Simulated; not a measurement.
# AlCl2Me (CH₃AlCl₂): one molecule under many settings

How do the results and run time of AlCl2Me (CH₃AlCl₂) respond when the settings are drawn wide?

Computed with an electronic-structure code, Gaussian basis. Level: the settings change from run to run.

## (1) The molecule

The geometry comes from an earlier relaxation with PBE0-D4/def2-SVP; it is a stationary point, not always the lowest conformer.

7 atoms, charge 0, spin multiplicity 1.

Atoms are counted from 1 here; the program's logs count them from 0.

Bond lengths: Al1–Cl2 2.099 Å, Al1–Cl3 2.099 Å, Al1–C4 1.931 Å, C4–H5 1.103 Å, C4–H6 1.100 Å, C4–H7 1.101 Å. Angles: Cl2–Al1–Cl3 116.1°, Cl2–Al1–C4 121.8°, Cl3–Al1–C4 122.1°, Al1–C4–H5 109.7°, Al1–C4–H6 111.7°, Al1–C4–H7 111.4°, H5–C4–H6 107.6°, H5–C4–H7 107.3°, H6–C4–H7 109.0°.

## (2) PBEsol/6-31G*

This run has atoms shaken by 0.08 Å, D4 dispersion.

in.yaml reads:

```yaml
crystal:
  periodic: [false, false, false]
  atoms:
    - {symbol: Al, position_ang: [0.424527, 0.734148, 0.063545]}
    - {symbol: Cl, position_ang: [2.498789, 0.988526, 0.095610]}
    - {symbol: Cl, position_ang: [-0.523016, 2.557855, -0.163645]}
    - {symbol: C, position_ang: [-0.486296, -0.834428, 0.051530]}
    - {symbol: H, position_ang: [-0.555933, -1.227221, -1.139878]}
    - {symbol: H, position_ang: [-1.415929, -0.589527, 0.440777]}
    - {symbol: H, position_ang: [0.045360, -1.563988, 0.574304]}
basis:
  gaussian: {orbitals: "6-31G*"}
hamiltonian: {xc: {name: PBEsol}, dispersion: d4}
scf: {omitted_lower_state_checks: [starts]}
```

Run with:

```sh
> dft run in.yaml --threads 4 --pin off --events-out ev --progress --plain --max-ram 3916MiB
```

Output:

```text
Functional definition: PBEsol
  name "PBEsol"
  cite "Perdew et al., Phys. Rev. Lett. 100, 136406 (2008) doi:10.1103/PhysRevLett.100.136406"
  cite "Perdew, Burke & Ernzerhof, Phys. Rev. Lett. 77, 3865 (1996) doi:10.1103/PhysRevLett.77.3865"
  parent pbesol
  exchange = pbesol_x
  correlation = pbesol_c
these checks for a lower state are left out or cut short: starts
957 factors; their error is unknown
mean field evaluation 1: about -32651.8859 eV, gradient 5.6e1 eV
mean field evaluation 2: about -32641.0139 eV, gradient 7.7e1 eV
mean field evaluation 4: about -32659.3066 eV, gradient 5.2e0 eV
mean field evaluation 8: about -32659.3795 eV, gradient 2.2e-2 eV
mean field evaluation 16: about -32659.3443 eV, gradient 3.1e-5 eV
mean field -32659.34430229 eV, -1200.2087658104 hartree, gradient 3.1e-5 eV, S^2 0.000000; 0 other end points of the search recorded, 0 dependent functions left out
reference -32659.34434028 eV, -1200.2087672065 hartree; 28, 28 occupied and 50, 50 virtual orbitals, 957 factors
Total energy: -32659.40052227 eV, -1200.2108318567 hartree
Checks for a lower state left out: starts
```

Run time: 0.5 s. Hardware: 4 threads of Arm Neoverse V2, shared host.

## (3) RPA/def2-mTZVPP

This run has high accuracy.

in.yaml reads:

```yaml
crystal:
  periodic: [false, false, false]
  atoms:
    - {symbol: Al, position_ang: [0.473868, 0.828809, 0.006559]}
    - {symbol: Cl, position_ang: [2.571829, 0.898576, 0.027930]}
    - {symbol: Cl, position_ang: [-0.512409, 2.681034, -0.046199]}
    - {symbol: C, position_ang: [-0.488906, -0.844950, 0.013410]}
    - {symbol: H, position_ang: [-0.576095, -1.228531, -1.017025]}
    - {symbol: H, position_ang: [-1.507896, -0.725704, 0.411566]}
    - {symbol: H, position_ang: [0.039618, -1.609225, 0.603759]}
basis:
  gaussian: {orbitals: def2-mTZVPP}
hamiltonian: {xc: {name: HF}}
correlation: {method: rpa}
accuracy: high
scf: {omitted_lower_state_checks: [starts]}
```

Same command.

Output:

```text
Functional definition: HF
  name "HF"
  cite "Fock, Z. Phys. 61, 126 (1930) doi:10.1007/BF01340294"
  parent pbe
  exchange = exact_x
  correlation = 0
these checks for a lower state are left out or cut short: starts
2150 factors; integrals over basis functions are off by at most 1.6e-8 eV
mean field evaluation 1: about -32671.8010 eV, gradient 2.5e1 eV
mean field evaluation 2: about -32671.8458 eV, gradient 2.5e1 eV
mean field evaluation 4: about -32673.5023 eV, gradient 1.9e0 eV
mean field evaluation 8: about -32673.5226 eV, gradient 1.2e-1 eV
mean field evaluation 16: about -32673.5227 eV, gradient 2.3e-8 eV
mean field -32673.52265038 eV, -1200.7298104923 hartree, gradient 2.3e-8 eV, S^2 0.000000; 0 other end points of the search recorded, 0 dependent functions left out
16 core orbitals not correlated: weight in the atoms' cores, before any rotation towards them, 1.000 or more for the frozen orbitals, at most 0.000 for the correlated occupied ones
reference -32673.52265038 eV, -1200.7298104923 hartree; 12, 12 occupied and 82, 82 virtual orbitals, 2150 factors
Total energy: -32689.94475027 eV, -1201.3333115319 hartree
Checks for a lower state left out: starts
```

Wall time 2.2 s (4 threads of Arm Neoverse V2, shared host).

## (4) r2SCAN50/def2-mTZVPP

Set apart from the defaults: charge +1, multiplicity 2, restricted open-shell orbitals, atoms shaken by 0.03 Å, D3(BJ) with three-body dispersion.

in.yaml reads:

```yaml
crystal:
  periodic: [false, false, false]
  atoms:
    - {symbol: Al, position_ang: [0.467007, 0.797339, -0.002750]}
    - {symbol: Cl, position_ang: [2.631366, 0.876595, 0.016784]}
    - {symbol: Cl, position_ang: [-0.474051, 2.719019, -0.038529]}
    - {symbol: C, position_ang: [-0.438504, -0.850438, -0.033280]}
    - {symbol: H, position_ang: [-0.582810, -1.221104, -1.030334]}
    - {symbol: H, position_ang: [-1.488897, -0.745775, 0.384665]}
    - {symbol: H, position_ang: [0.016346, -1.620405, 0.585480]}
basis:
  gaussian: {orbitals: def2-mTZVPP}
total_charge: 1
magnetization: {spin_polarized: false, initial_magnetization: 1}
hamiltonian: {xc: {name: r2SCAN50}, dispersion: d3bjatm}
scf: {omitted_lower_state_checks: [starts]}
output: {forces: true}
```

Launched as before.

Output:

```text
Functional definition: r2SCAN50
  name "r2SCAN50"
  cite "Bursch, Neugebauer, Ehlert & Grimme, J. Chem. Phys. 156, 134105 (2022) doi:10.1063/5.0086040"
  cite "Furness, Kaplan, Ning, Perdew & Sun, J. Phys. Chem. Lett. 11, 8208 (2020) doi:10.1021/acs.jpclett.0c02405"
  cite "Furness, Kaplan, Ning, Perdew & Sun, J. Phys. Chem. Lett. 11, 9248 (2020) doi:10.1021/acs.jpclett.0c03077"
  parent r2scan
  parameter a = 0.5
  parameter k0 = 0.174
  parameter k1 = 0.065
  parameter a1 = 4.9479
  exchange = (1 - a)*r2scan_x(k0 = k0, k1 = k1, a1 = a1) + a*exact_x
  correlation = r2scan_c
these checks for a lower state are left out or cut short: starts
996 factors; integrals over basis functions are off by at most 1.1e-3 eV
mean field evaluation 1: about -32713.1276 eV, gradient 4.7e1 eV
mean field evaluation 2: about -32713.1423 eV, gradient 4.7e1 eV
mean field evaluation 4: about -32716.4314 eV, gradient 2.2e1 eV
mean field evaluation 8: about -32717.9867 eV, gradient 2.9e0 eV
mean field evaluation 16: about -32718.0599 eV, gradient 6.5e-1 eV
mean field evaluation 32: about -32718.0629 eV, gradient 2.4e-5 eV
mean field -32718.06287018 eV, -1202.3666333797 hartree, gradient 5.3e-6 eV, S^2 0.750000; 0 other end points of the search recorded, 0 dependent functions left out
the calculation of the forces begins
reference -32718.06287728 eV, -1202.3666336406 hartree; 28, 27 occupied and 82, 83 virtual orbitals, 996 factors
Total energy: -32718.12431527 eV, -1202.3688914451 hartree
Atom 0 at     0.467007     0.797339    -0.002750 Å, force    -1.625164     2.068816    -0.030575 eV/Å
Atom 1 at     2.631366     0.876595     0.016784 Å, force     0.296496     0.056648     0.003533 eV/Å
Atom 2 at    -0.474051     2.719019    -0.038529 Å, force     1.073081    -1.260595     0.034234 eV/Å
Atom 3 at    -0.438504    -0.850438    -0.033280 Å, force    -1.550181    -1.270773     1.164996 eV/Å
Atom 4 at    -0.582810    -1.221104    -1.030334 Å, force     0.285216    -0.132617    -0.522136 eV/Å
Atom 5 at    -1.488897    -0.745775     0.384665 Å, force     1.346247     0.525289    -0.388054 eV/Å
Atom 6 at     0.016346    -1.620405     0.585480 Å, force     0.174303     0.013232    -0.261997 eV/Å
Dipole moment:     0.397920    -0.742431     0.024442 e Å
Checks for a lower state left out: starts
```

Wall time 6 s (4 threads of Arm Neoverse V2, shared host).

Largest force 2.631 eV/Å.

## (5) PBE0/aug-cc-pVDZ

Options: charge -1, multiplicity 2, D3(BJ) with three-body dispersion, the search for lower states set to off.

in.yaml reads:

```yaml
crystal:
  periodic: [false, false, false]
  atoms:
    - {symbol: Al, position_ang: [0.473868, 0.828809, 0.006559]}
    - {symbol: Cl, position_ang: [2.571829, 0.898576, 0.027930]}
    - {symbol: Cl, position_ang: [-0.512409, 2.681034, -0.046199]}
    - {symbol: C, position_ang: [-0.488906, -0.844950, 0.013410]}
    - {symbol: H, position_ang: [-0.576095, -1.228531, -1.017025]}
    - {symbol: H, position_ang: [-1.507896, -0.725704, 0.411566]}
    - {symbol: H, position_ang: [0.039618, -1.609225, 0.603759]}
basis:
  gaussian: {orbitals: aug-cc-pVDZ}
total_charge: -1
magnetization: {spin_polarized: true, initial_magnetization: 1}
hamiltonian: {xc: {name: PBE0}, dispersion: d3bjatm}
scf: {lower_state_search: off}
```

Launched as before.

Output:

```text
Functional definition: PBE0
  name "PBE0"
  cite "Adamo & Barone, J. Chem. Phys. 110, 6158 (1999) doi:10.1063/1.478522"
  cite "Perdew, Burke & Ernzerhof, Phys. Rev. Lett. 77, 3865 (1996) doi:10.1103/PhysRevLett.77.3865"
  parent pbe
  parameter a = 0.25
  parameter kappa = 0.804
  parameter beta = 0.06672455060314922
  exchange = (1 - a)*pbe_x(kappa = kappa, mu = beta*pi^2/3) + a*exact_x
  correlation = pbe_c(beta = beta)
these checks for a lower state are left out or cut short: stability, starts, cluster_reference, orbital_swaps, neighbouring_geometries, increment
1294 factors; integrals over basis functions are off by at most 1.2e-3 eV
mean field evaluation 1: about -32714.5298 eV, gradient 3.1e1 eV
mean field evaluation 2: about -32709.1350 eV, gradient 4.1e1 eV
mean field evaluation 4: about -32719.9288 eV, gradient 1.9e0 eV
mean field evaluation 8: about -32719.9911 eV, gradient 1.1e-1 eV
mean field evaluation 16: about -32719.9932 eV, gradient 3.4e-2 eV
mean field evaluation 32: about -32719.9934 eV, gradient 5.7e-5 eV
mean field -32719.99335226 eV, -1202.4375772874 hartree, gradient 6.1e-6 eV, S^2 0.751047; 0 other end points of the search recorded, 0 dependent functions left out
reference -32719.99339450 eV, -1202.4375788397 hartree; 29, 28 occupied and 102, 103 virtual orbitals, 1294 factors
Total energy: -32720.13565063 eV, -1202.4428066562 hartree
Checks for a lower state left out: stability, starts, cluster_reference, orbital_swaps, neighbouring_geometries, increment
```

Wall time 2.9 s (4 threads of Arm Neoverse V2, shared host).

⟨S²⟩ 0.751.

## (6) All runs side by side

```csv
level,charge,multiplicity,geometry,functions,energy (eV),time
PBEsol/6-31G*,0,1,shaken,78,-32659.401,0.5 s
RPA/def2-mTZVPP,0,1,relaxed,110,-32689.945,2.2 s
r2SCAN50/def2-mTZVPP,1,2,shaken,110,-32718.124,6 s
PBE0/aug-cc-pVDZ,-1,2,relaxed,131,-32720.136,2.9 s
```

## (7) What came out

| quantity | value |
| --- | --- |
| runs | 4 |
| quickest | PBEsol/6-31G*, 0.5 s |
| slowest | r2SCAN50/def2-mTZVPP, 6 s |

What this shows: The runs differ in state or geometry as well as level, so their energies can't be set against each other. r2SCAN50/def2-mTZVPP took 12 times as long as PBEsol/6-31G*. The jobs differ in tasks and options as well as level.
